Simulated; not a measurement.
**BH− (quartet): correlated methods under varied settings at distance B1–H2 = 1.910 Å**

What do other methods and options give for BH− (quartet) at this geometry, and how long do they take?

Program: an electronic-structure code, Gaussian basis. Level of theory: the settings change from run to run. These are calculated values, not measurements.

17 further runs of the same task are left out: 11 that didn't finish, 6 set aside as unsound or not needed.

**1. The system**

The geometry derives from a PBE0/def2-TZVPD stationary point (not a proven minimum). One bond is set to the value named and the two fragments are kept rigid.

2 atoms, charge -1, spin multiplicity 4.

Atoms are counted from 1 here; the program's logs count them from 0.

No contacts short enough for the rule that draws bonds.

**2. BCCD(T) on ROHF/6-31G***

File in.yaml:

```yaml
crystal:
  periodic: [false, false, false]
  atoms:
    - {symbol: B, position_ang: [0.000000, 0.000000, 0.000000]}
    - {symbol: H, position_ang: [0.000000, 0.000000, 1.910000]}
basis:
  gaussian: {orbitals: "6-31G*"}
total_charge: -1
magnetization: {spin_polarized: false, initial_magnetization: 3}
correlation: {method: bccd_t, electrons: outside_noble_gas}
```

On the command line:

```sh
> dft run in.yaml --threads 1 --pin off --events-out ev --progress --plain --max-ram 2393MiB
```

The program printed:

```text
Functional definition: HF
  name "HF"
  cite "Fock, Z. Phys. 61, 126 (1930) doi:10.1007/BF01340294"
  parent pbe
  exchange = exact_x
  correlation = 0
171 factors; integrals over basis functions are off by at most 7.4e-4 eV
mean field evaluation 1: about -678.8338 eV, gradient 7.9e0 eV
mean field evaluation 2: about -678.8398 eV, gradient 7.9e0 eV
mean field evaluation 4: about -679.8634 eV, gradient 1.4e0 eV
mean field evaluation 8: about -678.6376 eV, gradient 6.8e0 eV
mean field evaluation 16: about -680.2622 eV, gradient 1.2e-6 eV
mean field evaluation 32: about -680.2622 eV, gradient 2.2e-6 eV
mean field evaluation 64: about -678.1489 eV, gradient 1.3e-1 eV
mean field evaluation 96: about -678.1494 eV, gradient 6.0e-4 eV
mean field -680.26216271 eV, -24.9991733812 hartree, gradient 2.2e-6 eV, S^2 3.750000; 2 other end points of the search recorded, 0 dependent functions left out
determinant -680.26216271 eV, -24.9991733812 hartree, with singles and doubles -681.93974506 eV, -25.0608233955 hartree
determinant -678.14940669 eV, -24.9215310297 hartree, with singles and doubles -679.80609483 eV, -24.9824131961 hartree
1 core orbitals not correlated: weight in the atoms' cores, before any rotation towards them, 1.000 or more for the frozen orbitals, at most 0.000 for the correlated occupied ones
reference -680.26216271 eV, -24.9991733812 hartree; 4, 1 occupied and 12, 15 virtual orbitals, 171 factors
second order -1.09955661 eV of doubles, -0.02642173 eV of singles
cycle   1  -1.68890499 eV  change   -1.1e-2 eV  update   2.3e-2
cycle   2  -1.67723722 eV  change    1.2e-2 eV  update   5.7e-3
cycle   3  -1.67610378 eV  change    1.1e-3 eV  update   4.2e-3
cycle   4  -1.67458311 eV  change    1.5e-3 eV  update   2.7e-3
cycle   5  -1.67433314 eV  change    2.5e-4 eV  update   1.3e-3
cycle   6  -1.67468922 eV  change   -3.6e-4 eV  update   6.4e-4
cycle   7  -1.67527879 eV  change   -5.9e-4 eV  update   2.5e-4
cycle   8  -1.67551909 eV  change   -2.4e-4 eV  update   1.1e-4
cycle   9  -1.67548898 eV  change    3.0e-5 eV  update   4.7e-5
cycle  10  -1.67546506 eV  change    2.4e-5 eV  update   2.4e-5
cycle  11  -1.67545264 eV  change    1.2e-5 eV  update   1.2e-5
cycle  12  -1.67545395 eV  change   -1.3e-6 eV  update   3.5e-6
perturbative correction -0.06287793 eV, -0.0023107214 hartree
Total energy: -682.00049459 eV, -25.0630558997 hartree
```

It took 1 s on 1 thread of AMD EPYC, shared host.

From the report: correlation -1.7383 eV; largest double amplitude 0.16.

**3. NEVPT4(SD)(3,7)/def2-mTZVP**

File in.yaml:

```yaml
crystal:
  periodic: [false, false, false]
  atoms:
    - {symbol: B, position_ang: [0.000000, 0.000000, 0.000000]}
    - {symbol: H, position_ang: [0.000000, 0.000000, 1.910000]}
basis:
  gaussian: {orbitals: def2-mTZVP}
total_charge: -1
magnetization: {spin_polarized: false, initial_magnetization: 3}
correlation: {method: fic_nevpt4_sd, electrons: outside_noble_gas, active_space: {window: {electrons: 3, orbitals: 7}}}
```

Launched as before.

The program printed:

```text
Functional definition: HF
  name "HF"
  cite "Fock, Z. Phys. 61, 126 (1930) doi:10.1007/BF01340294"
  parent pbe
  exchange = exact_x
  correlation = 0
210 factors; integrals over basis functions are off by at most 3.8e-4 eV
mean field evaluation 1: about -678.7282 eV, gradient 9.8e0 eV
mean field evaluation 2: about -678.7690 eV, gradient 9.6e0 eV
mean field evaluation 4: about -680.8287 eV, gradient 2.2e0 eV
mean field evaluation 8: about -680.9201 eV, gradient 4.6e-1 eV
mean field evaluation 16: about -681.1759 eV, gradient 9.4e-7 eV
mean field evaluation 32: about -680.8677 eV, gradient 7.8e-1 eV
mean field -681.17592436 eV, -25.0327535027 hartree, gradient 6.1e-6 eV, S^2 3.750000; 1 other end points of the search recorded, 0 dependent functions left out
reference -681.17592436 eV, -25.0327535027 hartree; 5, 2 occupied and 17, 20 virtual orbitals, 210 factors
state -681.45781745 eV, -25.0431128826 hartree
state -681.45781745 eV, -25.0431128826 hartree; corrected -682.98409105 eV, -25.0992024027 hartree
Total energy: -682.98409105 eV, -25.0992024027 hartree
```

It took 2.5 s on 1 thread of AMD EPYC, shared host.

From the report: 12 determinants; active occupations 0.99, 0.99, 0.99, 0.01, 0.01, 0.01, 0.00.

**4. NEVPT4(SD)(3,5)/aug-cc-pVDZ**

File in.yaml:

```yaml
crystal:
  periodic: [false, false, false]
  atoms:
    - {symbol: B, position_ang: [0.000000, 0.000000, 0.000000]}
    - {symbol: H, position_ang: [0.000000, 0.000000, 1.910000]}
basis:
  gaussian: {orbitals: aug-cc-pVDZ}
total_charge: -1
magnetization: {spin_polarized: false, initial_magnetization: 3}
correlation: {method: fic_nevpt4_sd, electrons: outside_noble_gas, active_space: {window: {electrons: 3, orbitals: 5}}}
scf: {lower_state_search: off}
```

Launched as before.

The program printed:

```text
Functional definition: HF
  name "HF"
  cite "Fock, Z. Phys. 61, 126 (1930) doi:10.1007/BF01340294"
  parent pbe
  exchange = exact_x
  correlation = 0
these checks for a lower state are left out or cut short: stability, starts, cluster_reference, orbital_swaps, neighbouring_geometries, increment
313 factors; integrals over basis functions are off by at most 1.5e-3 eV
mean field evaluation 1: about -675.3977 eV, gradient 1.4e1 eV
mean field evaluation 2: about -675.4250 eV, gradient 1.4e1 eV
mean field evaluation 4: about -680.6862 eV, gradient 4.6e0 eV
mean field evaluation 8: about -680.9786 eV, gradient 3.5e-1 eV
mean field evaluation 16: about -681.2546 eV, gradient 3.0e-2 eV
mean field -681.25458412 eV, -25.0356441956 hartree, gradient 1.1e-6 eV, S^2 3.750000; 0 other end points of the search recorded, 0 dependent functions left out
reference -681.25458412 eV, -25.0356441956 hartree; 5, 2 occupied and 27, 30 virtual orbitals, 313 factors
state -681.40737891 eV, -25.0412593006 hartree
state -681.40737891 eV, -25.0412593006 hartree; corrected -683.60410480 eV, -25.1219874879 hartree
Total energy: -683.60410480 eV, -25.1219874879 hartree
Checks for a lower state left out: stability, starts, cluster_reference, orbital_swaps, neighbouring_geometries, increment
```

Run time: 1.4 s. Hardware: 1 thread of AMD EPYC, shared host.

From the report: 4 determinants; active occupations 1.00, 0.99, 0.99, 0.01, 0.01.

**5. HF/def2-SVPD**

File in.yaml:

```yaml
crystal:
  periodic: [false, false, false]
  atoms:
    - {symbol: B, position_ang: [0.000000, 0.000000, 0.000000]}
    - {symbol: H, position_ang: [0.000000, 0.000000, 1.910000]}
basis:
  gaussian: {orbitals: def2-SVPD, fitting: {mean_field: def2-universal-jkfit}}
total_charge: -1
magnetization: {spin_polarized: true, initial_magnetization: 3}
hamiltonian: {xc: hf}
output: {orbitals: {seedname: orbitals}}
```

Same command.

The program printed:

```text
Functional definition: HF
  name "HF"
  cite "Fock, Z. Phys. 61, 126 (1930) doi:10.1007/BF01340294"
  parent pbe
  exchange = exact_x
  correlation = 0
93 factors; integrals over basis functions are off by at most 5.5e-1 eV
mean field evaluation 1: about -679.4271 eV, gradient 6.8e0 eV
mean field evaluation 2: about -680.1886 eV, gradient 3.0e0 eV
mean field evaluation 4: about -680.4982 eV, gradient 9.8e-1 eV
mean field evaluation 8: about -680.5839 eV, gradient 2.7e-2 eV
mean field evaluation 16: about -680.5594 eV, gradient 4.7e-1 eV
mean field evaluation 32: about -680.3915 eV, gradient 6.4e-1 eV
mean field -680.58391418 eV, -25.0109975296 hartree, gradient 6.7e-6 eV, S^2 3.793684; 0 other end points of the search recorded, 0 dependent functions left out
reference -680.58391418 eV, -25.0109975296 hartree; 5, 2 occupied and 23, 26 virtual orbitals, 93 factors
Total energy: -680.58391418 eV, -25.0109975296 hartree
```

Run time: 0.31 s. Hardware: 1 thread of AMD EPYC, shared host.

From the report: ⟨S²⟩ of the determinant 3.794 (pure quartet: 3.75).

**6. CCSDT(Q)/6-31G**

File in.yaml:

```yaml
crystal:
  periodic: [false, false, false]
  atoms:
    - {symbol: B, position_ang: [0.000000, 0.000000, 0.000000]}
    - {symbol: H, position_ang: [0.000000, 0.000000, 1.910000]}
basis:
  gaussian: {orbitals: 6-31G}
total_charge: -1
magnetization: {spin_polarized: true, initial_magnetization: 3}
hamiltonian: {xc: {name: B3LYP}}
correlation: {method: ccsdt_q, electrons: outside_noble_gas}
scf: {lower_state_search: full}
```

The command is unchanged.

The program printed:

```text
Functional definition: B3LYP
  name "B3LYP"
  cite "Stephens, Devlin, Chabalowski & Frisch, J. Phys. Chem. 98, 11623 (1994) doi:10.1021/j100096a001"
  cite "Becke, Phys. Rev. A 38, 3098 (1988) doi:10.1103/PhysRevA.38.3098"
  cite "Lee, Yang & Parr, Phys. Rev. B 37, 785 (1988) doi:10.1103/PhysRevB.37.785"
  cite "Vosko, Wilk & Nusair, Can. J. Phys. 58, 1200 (1980) doi:10.1139/p80-159"
  parameter a0 = 0.2
  parameter ax = 0.72
  parameter ac = 0.81
  exchange = (1 - a0 - ax)*slater_x + ax*b88_x + a0*exact_x
  correlation = (1 - ac)*vwn_rpa_c + ac*lyp_c
238 factors; integrals over basis functions are off by at most 1.9e-8 eV
mean field evaluation 1: about -684.4045 eV, gradient 3.2e0 eV
mean field evaluation 2: about -684.4037 eV, gradient 3.2e0 eV
mean field evaluation 4: about -684.6125 eV, gradient 4.2e-1 eV
mean field evaluation 8: about -684.6210 eV, gradient 3.6e-2 eV
mean field evaluation 16: about -668.3330 eV, gradient 9.0e0 eV
mean field evaluation 32: about -684.6210 eV, gradient 1.0e-3 eV
mean field evaluation 64: about -684.6210 eV, gradient 4.7e-5 eV
mean field -684.62104687 eV, -25.1593594198 hartree, gradient 2.2e-6 eV, S^2 3.756252; 4 other end points of the search recorded, 0 dependent functions left out
1 core orbitals not correlated: weight in the atoms' cores, before any rotation towards them, 1.000 or more for the frozen orbitals, at most 0.000 for the correlated occupied ones
reference -680.06806184 eV, -24.9920403060 hartree; 4, 1 occupied and 6, 9 virtual orbitals, 238 factors
second order -0.84454130 eV of doubles, -0.09004039 eV of singles
cycle   1  -1.16283323 eV  change   -2.3e-1 eV  update   6.0e-2
cycle   2  -1.38153291 eV  change   -2.2e-1 eV  update   3.9e-2
cycle   3  -1.44290567 eV  change   -6.1e-2 eV  update   2.0e-2
cycle   4  -1.46442657 eV  change   -2.2e-2 eV  update   9.2e-3
cycle   5  -1.46415543 eV  change    2.7e-4 eV  update   5.5e-3
cycle   6  -1.46714535 eV  change   -3.0e-3 eV  update   2.3e-3
cycle   7  -1.46720687 eV  change   -6.2e-5 eV  update   7.4e-4
cycle   8  -1.46712980 eV  change    7.7e-5 eV  update   3.6e-4
cycle   9  -1.46710358 eV  change    2.6e-5 eV  update   2.2e-4
cycle  10  -1.46718396 eV  change   -8.0e-5 eV  update   8.2e-5
cycle  11  -1.46720137 eV  change   -1.7e-5 eV  update   2.3e-5
cycle  12  -1.46719035 eV  change    1.1e-5 eV  update   6.1e-6
cycle  13  -1.46718974 eV  change    6.1e-7 eV  update   1.3e-6
cycle  14  -1.46719034 eV  change   -6.1e-7 eV  update   4.8e-7
cycle  15  -1.46719084 eV  change   -5.0e-7 eV  update   1.5e-7
perturbative correction -0.00048688 eV, -0.0000178925 hartree
Total energy: -681.53573956 eV, -25.0459764673 hartree
```

Wall time 3.3 s (1 thread of AMD EPYC, shared host).

From the report: ⟨S²⟩ of the determinant 3.756 (pure quartet: 3.75); correlation -1.4677 eV; T1 0.053; largest double amplitude 0.17. The orbitals are Kohn-Sham ones, so correlation energy and T1 don't compare with those on Hartree-Fock orbitals.

**7. CCSDT on ROHF/aug-cc-pVDZ**

File in.yaml:

```yaml
crystal:
  periodic: [false, false, false]
  atoms:
    - {symbol: B, position_ang: [0.000000, 0.000000, 0.000000]}
    - {symbol: H, position_ang: [0.000000, 0.000000, 1.910000]}
basis:
  gaussian: {orbitals: aug-cc-pVDZ}
total_charge: -1
magnetization: {spin_polarized: false, initial_magnetization: 3}
correlation: {method: ccsdt, electrons: outside_noble_gas, diis_vectors: 12}
output: {forces: true}
```

The command is unchanged.

The program printed:

```text
Functional definition: HF
  name "HF"
  cite "Fock, Z. Phys. 61, 126 (1930) doi:10.1007/BF01340294"
  parent pbe
  exchange = exact_x
  correlation = 0
513 factors; integrals over basis functions are off by at most 2.2e-7 eV
mean field evaluation 1: about -675.3988 eV, gradient 1.4e1 eV
mean field evaluation 2: about -675.4250 eV, gradient 1.4e1 eV
mean field evaluation 4: about -680.6874 eV, gradient 4.6e0 eV
mean field evaluation 8: about -680.9802 eV, gradient 3.5e-1 eV
mean field evaluation 16: about -681.2546 eV, gradient 2.7e-2 eV
mean field evaluation 32: about -680.6947 eV, gradient 2.7e0 eV
mean field evaluation 64: about -679.9597 eV, gradient 6.4e-1 eV
mean field evaluation 96: about -679.2101 eV, gradient 2.3e0 eV
mean field evaluation 128: about -678.9513 eV, gradient 1.1e-1 eV
mean field evaluation 160: about -678.9512 eV, gradient 2.0e-1 eV
mean field -681.25458550 eV, -25.0356442463 hartree, gradient 1.3e-6 eV, S^2 3.750000; 3 other end points of the search recorded, 0 dependent functions left out
mean field evaluation 192: about -680.2260 eV, gradient 1.5e-1 eV
mean field evaluation 224: about -680.1957 eV, gradient 1.2e0 eV
determinant -681.25458550 eV, -25.0356442463 hartree, with singles and doubles -683.65686479 eV, -25.1239263818 hartree
determinant -679.96666606 eV, -24.9883140796 hartree, with singles and doubles -682.35438854 eV, -25.0760612624 hartree
1 core orbitals not correlated: weight in the atoms' cores, before any rotation towards them, 1.000 or more for the frozen orbitals, at most 0.000 for the correlated occupied ones
reference -681.25458550 eV, -25.0356442463 hartree; 4, 1 occupied and 27, 30 virtual orbitals, 513 factors
second order -1.67944865 eV of doubles, -0.03850101 eV of singles
cycle   1  -2.08428309 eV  change   -3.7e-1 eV  update   8.4e-2
cycle   2  -2.41245537 eV  change   -3.3e-1 eV  update   5.4e-2
cycle   3  -2.52283966 eV  change   -1.1e-1 eV  update   3.4e-2
cycle   4  -2.57318988 eV  change   -5.0e-2 eV  update   2.1e-2
cycle   5  -2.58640033 eV  change   -1.3e-2 eV  update   9.6e-3
cycle   6  -2.58818102 eV  change   -1.8e-3 eV  update   5.0e-3
cycle   7  -2.59408183 eV  change   -5.9e-3 eV  update   2.6e-3
cycle   8  -2.59622115 eV  change   -2.1e-3 eV  update   1.2e-3
cycle   9  -2.59562966 eV  change    5.9e-4 eV  update   6.6e-4
cycle  10  -2.59521369 eV  change    4.2e-4 eV  update   3.4e-4
cycle  11  -2.59545044 eV  change   -2.4e-4 eV  update   1.8e-4
cycle  12  -2.59545383 eV  change   -3.4e-6 eV  update   9.4e-5
cycle  13  -2.59540082 eV  change    5.3e-5 eV  update   4.5e-5
cycle  14  -2.59544677 eV  change   -4.6e-5 eV  update   1.8e-5
cycle  15  -2.59543954 eV  change    7.2e-6 eV  update   7.7e-6
cycle  16  -2.59544214 eV  change   -2.6e-6 eV  update   3.0e-6
cycle  17  -2.59544258 eV  change   -4.5e-7 eV  update   1.4e-6
cycle  18  -2.59544219 eV  change    3.9e-7 eV  update   6.7e-7
cycle  19  -2.59544251 eV  change   -3.2e-7 eV  update   2.8e-7
the calculation of the forces begins
Total energy: -683.85002801 eV, -25.1310249994 hartree
Atom 0 at     0.000000     0.000000     0.000000 Å, force     0.000000     0.000000     2.160804 eV/Å
Atom 1 at     0.000000     0.000000     1.910000 Å, force     0.000000    -0.000000    -2.160804 eV/Å
Dipole moment:    -0.000000     0.000000     0.038037 e Å
```

It took 24 s on 1 thread of AMD EPYC, shared host.

From the report: correlation -2.5954 eV; T1 0.091; largest double amplitude 0.10.

**8. The runs in one table**

Where basis and cores are those of an earlier FCI/aug-cc-pVDZ run (-683.8579 eV), and the state is the same kind, the miss against it is given.

```tsv
level	correlated	functions	energy (eV)	from FCI (meV)	time
BCCD(T) on ROHF/6-31G*	outside noble gas	17	-682.0005		1 s
NEVPT4(SD)(3,7)/def2-mTZVP	outside noble gas	22	-682.9841		2.5 s
NEVPT4(SD)(3,5)/aug-cc-pVDZ	outside noble gas	32	-683.6041	253.8	1.4 s
HF/def2-SVPD		28	-680.5839		0.31 s
CCSDT(Q)/6-31G (on B3LYP orbitals)	outside noble gas	11	-681.5357		3.3 s
CCSDT on ROHF/aug-cc-pVDZ	outside noble gas	32	-683.8500	7.9	24 s
```

**9. Summary of results**

| quantity | value |
| --- | --- |
| runs | 6 |
| quickest | HF/def2-SVPD, 0.31 s |
| slowest | CCSDT on ROHF/aug-cc-pVDZ, 24 s |

What this shows: Total energies in different bases, with other cores or another treatment of relativity can't be set against each other. CCSDT on ROHF/aug-cc-pVDZ took 77 times as long as HF/def2-SVPD; the jobs differ in more than the method. Among the correlated runs with a miss given, it spans +8 to +254 meV.
